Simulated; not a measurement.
### Question
V (bcc (W type), Im-3m) is relaxed with DFT-r²SCAN+D4 with PAW potentials. What lattice parameters of the conventional cell result?

### Answer
a = 2.978 Å.

Measured, for comparison: a (Å) 3.021 [static lattice; 0 K; as given in Daniel Mejia-Rodriguez, S. B. Trickey, Physical review. B. (2018), arXiv:1807.09216] against 2.978. The calculation is for a static lattice.

Symmetry was held in the r²SCAN+D4 relaxation. The workflow began spin-polarised and lost its moments. The pairwise dispersion correction was not fitted to metals.

Potentials: the earlier of the program's two PAW sets. The files were generated under PBE; for other functionals the program regenerates the frozen cores, and for LDA and PBEsol the local potential too.
